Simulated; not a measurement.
**PHS (singlet): one geometry, many settings**

What do other methods and options give for PHS (singlet) at this geometry, and how long do they take?

Computed with an electronic-structure code, Gaussian basis. Level: the settings change from run to run.

12 further runs of the same task are left out: 1 for a mislabelled method, 5 that didn't finish, 6 set aside as unsound or not needed.

## 1. What is computed

The geometry is a PBE0/def2-TZVP stationary point (not a proven minimum).

3 atoms, charge 0, spin multiplicity 1.

Atoms are counted from 1 here; the program's logs count them from 0.

Bond lengths: P1–S2 1.958 Å, S2–H3 1.372 Å. Angles: P1–S2–H3 106.9°.

## 2. CCSD on RHF/def2-SVP

Contents of in.yaml:

```yaml
crystal:
  periodic: [false, false, false]
  atoms:
    - {symbol: P, position_ang: [0.000000, 0.037619, 1.017124]}
    - {symbol: S, position_ang: [0.000000, -0.074487, -0.938131]}
    - {symbol: H, position_ang: [0.000000, 1.213601, -1.411786]}
basis:
  gaussian: {orbitals: def2-SVP}
magnetization: {spin_polarized: false}
correlation: {method: ccsd, electrons: outside_noble_gas}
```

Started as:

```sh
dft run in.yaml --threads 1 --pin off --events-out ev --progress --plain --max-ram 2393MiB
```

Output:

```text
Functional definition: HF
  name "HF"
  cite "Fock, Z. Phys. 61, 126 (1930) doi:10.1007/BF01340294"
  parent pbe
  exchange = exact_x
  correlation = 0
371 factors; integrals over basis functions are off by at most 1.5e-3 eV
mean field evaluation 1: about -20096.6322 eV, gradient 1.0e1 eV
mean field evaluation 2: about -20096.6375 eV, gradient 1.0e1 eV
mean field evaluation 4: about -20097.1708 eV, gradient 1.4e0 eV
mean field evaluation 8: about -20097.1880 eV, gradient 9.2e-4 eV
mean field evaluation 16: about -20097.1816 eV, gradient 1.9e-1 eV
mean field evaluation 32: about -20095.2919 eV, gradient 1.3e0 eV
mean field -20097.18799343 eV, -738.5580363952 hartree, gradient 2.1e-6 eV, S^2 0.000000; 1 other end points of the search recorded, 0 dependent functions left out; unrestricted orbitals would lower it
determinant -20097.18799343 eV, -738.5580363952 hartree, with singles and doubles -20104.31954709 eV, -738.8201161583 hartree
determinant -20095.30090357 eV, -738.4886871221 hartree, with singles and doubles -20102.34997375 eV, -738.7477356732 hartree
10 core orbitals not correlated: weight in the atoms' cores, before any rotation towards them, 1.000 or more for the frozen orbitals, at most 0.000 for the correlated occupied ones
reference -20097.18799343 eV, -738.5580363952 hartree; 6, 6 occupied and 25, 25 virtual orbitals, 371 factors
second order -6.21595443 eV of doubles, -0.00000000 eV of singles
cycle   1  -7.13172536 eV  change   -1.7e-4 eV  update   1.3e-3
cycle   2  -7.13187985 eV  change   -1.5e-4 eV  update   8.7e-4
cycle   3  -7.13167686 eV  change    2.0e-4 eV  update   4.8e-4
cycle   4  -7.13191361 eV  change   -2.4e-4 eV  update   2.2e-4
cycle   5  -7.13220039 eV  change   -2.9e-4 eV  update   5.5e-5
cycle   6  -7.13224297 eV  change   -4.3e-5 eV  update   2.5e-5
cycle   7  -7.13221202 eV  change    3.1e-5 eV  update   1.3e-5
cycle   8  -7.13220192 eV  change    1.0e-5 eV  update   3.5e-6
Total energy: -20104.32019534 eV, -738.8201399812 hartree
```

Run time: 0.54 s. Hardware: 1 thread of Arm Neoverse V1, shared host.

From the report: correlation -7.1322 eV; T1 0.023; largest double amplitude 0.09.

## 3. CCSD(T) on RHF/def2-SVP

Edit in.yaml of step 2 so:

```diff
@@ -9,2 +9,3 @@
 magnetization: {spin_polarized: false}
-correlation: {method: ccsd, electrons: outside_noble_gas}
+correlation: {method: ccsd_t, electrons: all}
+output: {forces: true}
```

Same command.

Output:

```text
Functional definition: HF
  name "HF"
  cite "Fock, Z. Phys. 61, 126 (1930) doi:10.1007/BF01340294"
  parent pbe
  exchange = exact_x
  correlation = 0
371 factors; integrals over basis functions are off by at most 1.5e-3 eV
mean field evaluation 1: about -20096.6322 eV, gradient 1.0e1 eV
mean field evaluation 2: about -20096.6375 eV, gradient 1.0e1 eV
mean field evaluation 4: about -20097.1708 eV, gradient 1.4e0 eV
mean field evaluation 8: about -20097.1880 eV, gradient 9.2e-4 eV
mean field evaluation 16: about -20097.1816 eV, gradient 1.9e-1 eV
mean field evaluation 32: about -20095.2919 eV, gradient 1.3e0 eV
mean field -20097.18799343 eV, -738.5580363952 hartree, gradient 2.1e-6 eV, S^2 0.000000; 1 other end points of the search recorded, 0 dependent functions left out; unrestricted orbitals would lower it
determinant -20097.18799343 eV, -738.5580363952 hartree, with singles and doubles -20104.75967281 eV, -738.8362904803 hartree
determinant -20095.30090357 eV, -738.4886871221 hartree, with singles and doubles -20102.79803316 eV, -738.7642015526 hartree
reference -20097.18799343 eV, -738.5580363952 hartree; 16, 16 occupied and 25, 25 virtual orbitals, 371 factors
second order -6.70491279 eV of doubles, -0.00000000 eV of singles
cycle   1  -7.57174226 eV  change   -6.3e-5 eV  update   1.2e-3
cycle   2  -7.57190976 eV  change   -1.7e-4 eV  update   8.4e-4
cycle   3  -7.57167794 eV  change    2.3e-4 eV  update   4.6e-4
cycle   4  -7.57191275 eV  change   -2.3e-4 eV  update   2.1e-4
cycle   5  -7.57219158 eV  change   -2.8e-4 eV  update   5.3e-5
cycle   6  -7.57223152 eV  change   -4.0e-5 eV  update   2.5e-5
cycle   7  -7.57219978 eV  change    3.2e-5 eV  update   1.3e-5
cycle   8  -7.57219005 eV  change    9.7e-6 eV  update   3.4e-6
cycle   9  -7.57219090 eV  change   -8.5e-7 eV  update   1.8e-6
cycle  10  -7.57219112 eV  change   -2.2e-7 eV  update   3.7e-7
perturbative correction -0.28421025 eV, -0.0104445339 hartree
the calculation of the forces begins
Total energy: -20105.04439480 eV, -738.8467538202 hartree
Atom 0 at     0.000000     0.037619     1.017124 Å, force     0.000000     0.021758     0.839210 eV/Å
Atom 1 at     0.000000    -0.074487    -0.938131 Å, force     0.000000    -0.092458    -0.773201 eV/Å
Atom 2 at     0.000000     1.213601    -1.411786 Å, force    -0.000000     0.070700    -0.066009 eV/Å
Dipole moment:    -0.000000     0.170657    -0.241278 e Å
```

It took 4 s on 1 thread of Arm Neoverse V1, shared host.

From the report: correlation -7.8564 eV; T1 0.014; largest double amplitude 0.09.

## 4. BCCD(T) on UHF/cc-pVDZ

Edit in.yaml of step 3 so:

```diff
@@ -7,5 +7,6 @@
 basis:
-  gaussian: {orbitals: def2-SVP}
-magnetization: {spin_polarized: false}
-correlation: {method: ccsd_t, electrons: all}
+  gaussian: {orbitals: cc-pVDZ}
+magnetization: {spin_polarized: true, initial_magnetization: 0}
+correlation: {method: bccd_t, electrons: outside_noble_gas}
+scf: {lower_state_search: full}
 output: {forces: true}
```

Same command.

Output:

```text
Functional definition: HF
  name "HF"
  cite "Fock, Z. Phys. 61, 126 (1930) doi:10.1007/BF01340294"
  parent pbe
  exchange = exact_x
  correlation = 0
430 factors; integrals over basis functions are off by at most 1.2e-3 eV
mean field evaluation 1: about -20103.1234 eV, gradient 6.9e0 eV
mean field evaluation 2: about -20103.1459 eV, gradient 7.0e0 eV
mean field evaluation 4: about -20103.6749 eV, gradient 1.0e0 eV
mean field evaluation 8: about -20103.6917 eV, gradient 7.2e-4 eV
mean field evaluation 16: about -20104.2396 eV, gradient 8.9e-1 eV
mean field evaluation 32: about -20103.6917 eV, gradient 3.5e-3 eV
mean field evaluation 64: about -20102.9029 eV, gradient 1.0e1 eV
mean field evaluation 96: about -20103.6917 eV, gradient 2.7e-6 eV
mean field evaluation 128: about -20104.1350 eV, gradient 5.7e-2 eV
mean field evaluation 160: about -20103.6917 eV, gradient 1.2e-3 eV
mean field evaluation 192: about -20103.6917 eV, gradient 2.5e-3 eV
mean field evaluation 224: about -20103.1049 eV, gradient 6.6e0 eV
mean field evaluation 256: about -20104.1351 eV, gradient 1.9e-2 eV
mean field evaluation 288: about -20104.1044 eV, gradient 1.2e0 eV
mean field evaluation 320: about -20104.1315 eV, gradient 2.2e-1 eV
mean field evaluation 352: about -20095.8388 eV, gradient 1.8e1 eV
mean field evaluation 384: about -20103.6900 eV, gradient 2.5e-1 eV
mean field evaluation 416: about -20101.8166 eV, gradient 1.1e-1 eV
mean field evaluation 448: about -20101.8169 eV, gradient 1.7e-2 eV
mean field evaluation 480: about -20099.9492 eV, gradient 1.3e1 eV
mean field -20104.26087376 eV, -738.8179599533 hartree, gradient 5.1e-6 eV, S^2 0.909661; 12 other end points of the search recorded, 0 dependent functions left out
determinant -20104.26087376 eV, -738.8179599533 hartree, with singles and doubles -20111.01922066 eV, -739.0663246209 hartree
determinant -20104.13505395 eV, -738.8133361604 hartree, with singles and doubles -20110.79661543 eV, -739.0581440294 hartree
determinant -20104.26087376 eV, -738.8179599533 hartree, with singles and doubles -20111.02596135 eV, -739.0665723368 hartree
determinant -20104.13505395 eV, -738.8133361604 hartree, with singles and doubles -20110.81009597 eV, -739.0586394301 hartree
10 core orbitals not correlated: weight in the atoms' cores, before any rotation towards them, 1.000 or more for the frozen orbitals, at most 0.000 for the correlated occupied ones
reference -20104.26087376 eV, -738.8179599533 hartree; 6, 6 occupied and 25, 25 virtual orbitals, 430 factors
second order -5.79392196 eV of doubles, -0.00000000 eV of singles
cycle   1  -6.74633230 eV  change    1.9e-2 eV  update   1.9e-2
cycle   2  -6.74627648 eV  change    5.6e-5 eV  update   4.4e-3
cycle   3  -6.74148522 eV  change    4.8e-3 eV  update   2.4e-3
cycle   4  -6.74114029 eV  change    3.4e-4 eV  update   1.6e-3
cycle   5  -6.74159203 eV  change   -4.5e-4 eV  update   1.3e-3
cycle   6  -6.74170850 eV  change   -1.2e-4 eV  update   1.0e-3
cycle   7  -6.74195969 eV  change   -2.5e-4 eV  update   8.1e-4
cycle   8  -6.74244447 eV  change   -4.8e-4 eV  update   6.3e-4
cycle   9  -6.74309939 eV  change   -6.5e-4 eV  update   4.4e-4
cycle  10  -6.74330416 eV  change   -2.0e-4 eV  update   2.4e-4
cycle  11  -6.74342530 eV  change   -1.2e-4 eV  update   1.2e-4
cycle  12  -6.74341616 eV  change    9.1e-6 eV  update   6.0e-5
cycle  13  -6.74344667 eV  change   -3.1e-5 eV  update   2.4e-5
cycle  14  -6.74344411 eV  change    2.6e-6 eV  update   9.3e-6
cycle  15  -6.74344723 eV  change   -3.1e-6 eV  update   4.1e-6
cycle  16  -6.74344644 eV  change    7.8e-7 eV  update   1.9e-6
cycle  17  -6.74344683 eV  change   -3.8e-7 eV  update   8.1e-7
cycle  18  -6.74344704 eV  change   -2.2e-7 eV  update   4.0e-7
cycle  19  -6.74344701 eV  change    2.8e-8 eV  update   2.4e-7
cycle  20  -6.74344686 eV  change    1.5e-7 eV  update   1.5e-7
cycle  21  -6.74344682 eV  change    4.0e-8 eV  update   7.8e-8
perturbative correction -0.25648692 eV, -0.0094257204 hartree
the calculation of the forces begins
Total energy: -20111.26080750 eV, -739.0752027734 hartree
Atom 0 at     0.000000     0.037619     1.017124 Å, force    -0.000000     0.223968     2.395971 eV/Å
Atom 1 at     0.000000    -0.074487    -0.938131 Å, force     0.000000    -0.317100    -2.493169 eV/Å
Atom 2 at     0.000000     1.213601    -1.411786 Å, force     0.000000     0.093132     0.097198 eV/Å
Dipole moment:     0.000000     0.191225    -0.189581 e Å
```

Run time: 7.5 s. Hardware: 1 thread of Arm Neoverse V1, shared host.

From the report: ⟨S²⟩ of the determinant 0.910 (pure singlet: 0.00); correlation -6.9999 eV; largest double amplitude 0.05. The determinant is far from a pure spin state, so its energy mixes those of several spin states (harmless only where they are near-degenerate, as at dissociation).

## 5. CASSCF(4,9)/cc-pVDZ

Contents of in.yaml:

```yaml
crystal:
  periodic: [false, false, false]
  atoms:
    - {symbol: P, position_ang: [0.000000, 0.037619, 1.017124]}
    - {symbol: S, position_ang: [0.000000, -0.074487, -0.938131]}
    - {symbol: H, position_ang: [0.000000, 1.213601, -1.411786]}
basis:
  gaussian: {orbitals: cc-pVDZ}
correlation: {active_space: {window: {electrons: 4, orbitals: 9}, states: [{multiplicity: 1, weights: [0.5, 1]}]}}
output: {forces: true}
```

Same command.

Output:

```text
Functional definition: HF
  name "HF"
  cite "Fock, Z. Phys. 61, 126 (1930) doi:10.1007/BF01340294"
  parent pbe
  exchange = exact_x
  correlation = 0
777 factors; integrals over basis functions are off by at most 1.7e-7 eV
mean field evaluation 1: about -20103.1437 eV, gradient 9.8e0 eV
mean field evaluation 2: about -20103.1475 eV, gradient 9.8e0 eV
mean field evaluation 4: about -20103.6751 eV, gradient 1.4e0 eV
mean field evaluation 8: about -20103.6918 eV, gradient 9.7e-4 eV
mean field -20103.69176923 eV, -738.7970457476 hartree, gradient 2.2e-6 eV, S^2 0.000000; 0 other end points of the search recorded, 0 dependent functions left out
reference -20103.69176923 eV, -738.7970457476 hartree; 16, 16 occupied and 25, 25 virtual orbitals, 777 factors
state -20105.38829453 eV, -738.8593919024 hartree
state -20104.78985515 eV, -738.8373996606 hartree
the calculation of the forces begins
Total energy: -20104.98933494 eV, -738.8447304079 hartree
Atom 0 at     0.000000     0.037619     1.017124 Å, force     0.000000     0.355886     2.765901 eV/Å
Atom 1 at     0.000000    -0.074487    -0.938131 Å, force    -0.000000     0.133547    -3.245369 eV/Å
Atom 2 at     0.000000     1.213601    -1.411786 Å, force     0.000000    -0.489433     0.479467 eV/Å
Dipole moment:     0.000000     0.223429    -0.073023 e Å
```

Run time: 7 s. Hardware: 1 thread of Arm Neoverse V1, shared host.

From the report: 1,296 determinants; active occupations (of the averaged states) 1.95, 1.29, 0.70, 0.02, 0.01, 0.01, 0.01, 0.01, 0.00.

## 6. MP2 on RHF/cc-pVDZ

Edit in.yaml of step 5 so:

```diff
@@ -8,3 +8,5 @@
   gaussian: {orbitals: cc-pVDZ}
-correlation: {active_space: {window: {electrons: 4, orbitals: 9}, states: [{multiplicity: 1, weights: [0.5, 1]}]}}
+magnetization: {spin_polarized: false}
+correlation: {method: mp2, electrons: all}
+accuracy: high
 output: {forces: true}
```

The command is unchanged.

Output:

```text
Functional definition: HF
  name "HF"
  cite "Fock, Z. Phys. 61, 126 (1930) doi:10.1007/BF01340294"
  parent pbe
  exchange = exact_x
  correlation = 0
842 factors; integrals over basis functions are off by at most 3.5e-9 eV
mean field evaluation 1: about -20103.1422 eV, gradient 9.8e0 eV
mean field evaluation 2: about -20103.1474 eV, gradient 9.8e0 eV
mean field evaluation 4: about -20103.6757 eV, gradient 1.4e0 eV
mean field evaluation 8: about -20103.6918 eV, gradient 9.5e-4 eV
mean field evaluation 16: about -20103.6918 eV, gradient 7.9e-8 eV
mean field -20103.69176927 eV, -738.7970457490 hartree, gradient 7.9e-8 eV, S^2 0.000000; 0 other end points of the search recorded, 0 dependent functions left out; unrestricted orbitals would lower it
reference -20103.69176927 eV, -738.7970457490 hartree; 16, 16 occupied and 25, 25 virtual orbitals, 842 factors
second order -6.70515641 eV of doubles, -0.00000000 eV of singles
the calculation of the forces begins
Total energy: -20110.39692568 eV, -739.0434557022 hartree
Atom 0 at     0.000000     0.037619     1.017124 Å, force     0.000000     0.056826     0.911725 eV/Å
Atom 1 at     0.000000    -0.074487    -0.938131 Å, force    -0.000000    -0.096172    -0.904167 eV/Å
Atom 2 at     0.000000     1.213601    -1.411786 Å, force     0.000000     0.039345    -0.007558 eV/Å
Dipole moment:     0.000000     0.184486    -0.253233 e Å
```

Wall time 1.3 s (1 thread of Arm Neoverse V1, shared host).

## 7. BCCD/cc-pVTZ

Edit in.yaml of step 6 so:

```diff
@@ -7,6 +7,6 @@
 basis:
-  gaussian: {orbitals: cc-pVDZ}
+  gaussian: {orbitals: cc-pVTZ}
 magnetization: {spin_polarized: false}
-correlation: {method: mp2, electrons: all}
+hamiltonian: {xc: {name: r2SCAN}}
+correlation: {method: bccd, electrons: valence}
 accuracy: high
-output: {forces: true}
```

The command is unchanged.

Output:

```text
Functional definition: r2SCAN
  name "r2SCAN"
  cite "Furness, Kaplan, Ning, Perdew & Sun, J. Phys. Chem. Lett. 11, 8208 (2020) doi:10.1021/acs.jpclett.0c02405"
  cite "Furness, Kaplan, Ning, Perdew & Sun, J. Phys. Chem. Lett. 11, 9248 (2020) doi:10.1021/acs.jpclett.0c03077"
  parent r2scan
  parameter k0 = 0.174
  parameter k1 = 0.065
  parameter a1 = 4.9479
  exchange = r2scan_x(k0 = k0, k1 = k1, a1 = a1)
  correlation = r2scan_c
1252 factors; integrals over basis functions are off by at most 3.8e-9 eV
mean field evaluation 1: about -20137.6473 eV, gradient 1.2e1 eV
mean field evaluation 2: about -20137.6387 eV, gradient 1.2e1 eV
mean field evaluation 4: about -20138.0783 eV, gradient 1.7e0 eV
mean field evaluation 8: about -20138.0877 eV, gradient 8.2e-2 eV
mean field evaluation 16: about -20138.0877 eV, gradient 2.0e-5 eV
mean field -20138.08774524 eV, -740.0610745516 hartree, gradient 2.2e-8 eV, S^2 0.000000; 0 other end points of the search recorded, 0 dependent functions left out; unrestricted orbitals would lower it
mean field evaluation 32: about -20104.2313 eV, gradient 1.5e1 eV
unrestricted determinant -20105.17751913 eV, -738.8516460491 hartree, S^2 0.9314
10 core orbitals not correlated: weight in the atoms' cores, before any rotation towards them, 1.000 or more for the frozen orbitals, at most 0.000 for the correlated occupied ones
reference -20104.07774828 eV, -738.8112302160 hartree; 6, 6 occupied and 66, 66 virtual orbitals, 1252 factors
second order -8.82969437 eV of doubles, -0.26197503 eV of singles
cycle   1  -9.22530376 eV  change   -1.4e-1 eV  update   9.5e-2
cycle   2  -9.48474002 eV  change   -2.6e-1 eV  update   4.1e-2
cycle   3  -9.59387306 eV  change   -1.1e-1 eV  update   1.6e-2
cycle   4  -9.60472822 eV  change   -1.1e-2 eV  update   7.9e-3
cycle   5  -9.60472217 eV  change    6.0e-6 eV  update   4.4e-3
cycle   6  -9.60568482 eV  change   -9.6e-4 eV  update   1.8e-3
cycle   7  -9.60593293 eV  change   -2.5e-4 eV  update   7.1e-4
cycle   8  -9.60601597 eV  change   -8.3e-5 eV  update   1.9e-4
cycle   9  -9.60608726 eV  change   -7.1e-5 eV  update   6.2e-5
cycle  10  -9.60606364 eV  change    2.4e-5 eV  update   2.4e-5
cycle  11  -9.60607164 eV  change   -8.0e-6 eV  update   9.9e-6
cycle  12  -9.60607080 eV  change    8.4e-7 eV  update   3.9e-6
cycle  13  -9.60607329 eV  change   -2.5e-6 eV  update   1.7e-6
cycle  14  -9.60607364 eV  change   -3.5e-7 eV  update   5.3e-7
cycle  15  -9.60607386 eV  change   -2.2e-7 eV  update   2.7e-7
cycle  16  -9.60607372 eV  change    1.4e-7 eV  update   9.9e-8
cycle  17  -9.60607368 eV  change    3.7e-8 eV  update   5.4e-8
cycle  18  -9.60607368 eV  change   -1.9e-9 eV  update   3.4e-8
cycle  19  -9.60607381 eV  change   -1.3e-7 eV  update   1.5e-7
cycle  20  -9.60607378 eV  change    3.1e-8 eV  update   5.3e-8
cycle  21  -9.60607380 eV  change   -1.9e-8 eV  update   2.1e-8
cycle  22  -9.60607379 eV  change    8.9e-9 eV  update   1.0e-8
cycle  23  -9.60607379 eV  change    1.3e-9 eV  update   3.7e-9
cycle  24  -9.60607379 eV  change    1.4e-9 eV  update   1.2e-9
cycle  25  -9.60607379 eV  change   4.9e-10 eV  update  4.7e-10
Total energy: -20113.68382207 eV, -739.1642469166 hartree
```

Run time: 14 s. Hardware: 1 thread of Arm Neoverse V1, shared host; peak memory 0.36 GiB.

From the report: correlation -9.6061 eV; largest double amplitude 0.08.

## 8. All runs side by side

| level | correlated | functions | energy (eV) | time |
| --- | --- | --- | --- | --- |
| CCSD on RHF/def2-SVP | outside noble gas | 41 | -20104.3202 | 0.54 s |
| CCSD(T) on RHF/def2-SVP | all | 41 | -20105.0444 | 4 s |
| BCCD(T) on UHF/cc-pVDZ | outside noble gas | 41 | -20111.2608 | 7.5 s |
| CASSCF(4,9)/cc-pVDZ (mean of several states) |  | 41 | -20104.9893 | 7 s |
| MP2 on RHF/cc-pVDZ | all | 41 | -20110.3969 | 1.3 s |
| BCCD/cc-pVTZ (on r2SCAN orbitals) | valence | 82 | -20113.6838 | 14 s |

## 9. Results

```
quantity                                    value
    runs                                        6
quickest             CCSD on RHF/def2-SVP, 0.54 s
 slowest  BCCD/cc-pVTZ (on r2SCAN orbitals), 14 s
```

What this shows: Total energies in different bases, with other cores or another treatment of relativity can't be set against each other. BCCD/cc-pVTZ (on r2SCAN orbitals) took 25 times as long as CCSD on RHF/def2-SVP; the jobs differ in more than the method.
